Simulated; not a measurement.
A window passes light between its electronic edge and the onset of multiphonon absorption; heavy ions push the second out, at a cost in hardness.

The reference row is MgF2. The long-wave limit is put at 2 times the highest longitudinal optical frequency, where two-phonon absorption ends; thick plates already absorb at somewhat shorter wavelengths.

Where the numbers come from: gap: HSE06, on its own or a semilocal cell; ω_LO: PBE, linear response at the zone centre; ε∞: PBE, linear response, mean over directions (which differ by under 30 %); shear modulus: PBE, elastic tensor, Hill average. Cells of the HSE06 gaps: its own cell for BAs, 4H-SiC, 4H-AlN, MgF2; the PBEsol cell for CaF2; the r²SCAN cell for 4H-BN.

Started from generated or typed cells, with no claim that the phase is known: 4H-BN; 4H-AlN. Runs started from generated or typed cells of the structure named: BAs; CaF2. Over 15 meV/atom above the lowest phase of their formula at hand: 4H-BN (68 meV/atom above a layered phase, r²SCAN without a dispersion term, so the order of the two is not settled). Spin–orbit coupling is left out unless named; in separate runs it moves the gap by BAs −0.07 eV (r²SCAN).

Working rules: short edge = 1.2398 μm·eV/E_g; long limit = 10⁴/(2 ω_LO); octaves = log₂(long/short); Fresnel loss = ((n − 1)/(n + 1))², n = √ε∞.

```
crystal                   E_g (eV)  ω_LO (cm⁻¹)    ε∞  shear modulus (GPa)  measured gap (eV)  short-wave edge (μm)  long-wave limit (μm)  octaves  loss per surface (%)
------------------------  --------  -----------  ----  -------------------  -----------------  --------------------  --------------------  -------  --------------------
BAs (zinc blende)             1.82          680  9.86                  126                  –                0.6812                 7.353      3.4                  26.7
CaF2 (fluorite)               9.52          448  2.26                 37.8              11.80                     …                     …        …                     …
4H-BN                         6.91         1261  4.63                  382                  –                0.1794                 3.965      4.5                  13.4
4H-SiC                        3.15          943  7.12                  185                  –                     …                     …        …                     …
4H-AlN                        5.31          874  4.60                  120                  –                     …                     …        …                     …
MgF2 (rutile), reference      9.40          590  2.01                 49.2              12.40                0.1319                 8.475      6.0                   3.0
```

### Question
Complete the blanks.

### Answer

- 4H-SiC: short-wave edge: 1.2398/3.15 = 0.3936 μm; long-wave limit: 10⁴/(2 × 943) = 5.302 μm; octaves: log₂(5.302/0.3936) = 3.8; loss per surface: 100 × ((√7.12 − 1)/(√7.12 + 1))² = 20.7 %.
- CaF2: short-wave edge: 1.2398/9.52 = 0.1302 μm; long-wave limit: 10⁴/(2 × 448) = 11.16 μm; octaves: log₂(11.16/0.1302) = 6.4; loss per surface: 100 × ((√2.26 − 1)/(√2.26 + 1))² = 4.0 %.
- 4H-AlN: short-wave edge: 1.2398/5.31 = 0.2335 μm; long-wave limit: 10⁴/(2 × 874) = 5.721 μm; octaves: log₂(5.721/0.2335) = 4.6; loss per surface: 100 × ((√4.60 − 1)/(√4.60 + 1))² = 13.3 %.

In order of long-wave limit, highest first: CaF2 (11.16 ± 0.33), MgF2 (8.475 ± 0.25), BAs (7.353 ± 0.22), 4H-AlN (5.721 ± 0.17), 4H-SiC (5.302 ± 0.16), 4H-BN (3.965 ± 0.12). The ± follows from allowances picked for this note (ω_LO 3 %), carried to first order and added in quadrature; ≈ joins neighbours closer than their two ± added in quadrature. 1 of the 5 others clearly beat the reference on this figure.

Gap, computed minus measured: CaF2 −2.28 eV, MgF2 −3.00 eV.

Stability in moist air and impurity bands are not computed, and an indirect edge absorbs weakly at first. ε∞ is the long-wavelength electronic value; dispersion raises indices towards the gap. HSE06 gaps come from coarse meshes and special points. Where several phases of a formula are at hand, those over 0.1 eV/atom above the lowest were not drawn (by r²SCAN where it compared them, else by the largest value; a layered or molecular lowest phase counts only with a dispersion term); other phases could lie lower still. Crystals of Pb, Bi, Tl or Hg, those whose gap spin–orbit coupling moves by over 0.3 eV, and those of Te, I or Sb with no such test at hand were not drawn. Rows are perfect crystals in the structures named, stable or not; films, defects and interfaces will differ. The rows are a sample and no shortlist: familiar crystals first, some related and some not, whatever their agreement with measurement; tables with many equal figures were not kept. Limits of the draw: gap over 1.2 eV, no hydrogen; for ε, a gap over 0.5 eV at its level, values under 300, no layered crystals; no unfamiliar magnets, and cubic perovskites only if shown or known to be stable. As a rule kept out of such tables: 4f compounds, open-shell compounds run without a Hubbard term, cells found unstable in the tests at hand, cells close to a higher symmetry, and runs set to a pressure or over 12 % in volume from the crystal's fullest run. A dash marks a value that is not given here.

A measured value of the kinds listed is shown where the reference table holds a checked lead value of that kind for the structure, not marked there as doubtful, approximate or recalled, whatever its agreement with ours; values from the Materials Project, the COD, web pages and sources after 2024 are not used, and direct gaps only where our runs find the gap direct. Sources of the measured entries: CaF2 gap (indirect; temperature not stated), as given in Cadelano et al. 2011, arXiv:1107.5962. MgF2 gap (temperature not stated), as given in Aguado et al. 1999, arXiv:cond-mat/9901145. Differences from them hold thermal and zero-point effects unless the basis says static lattice.
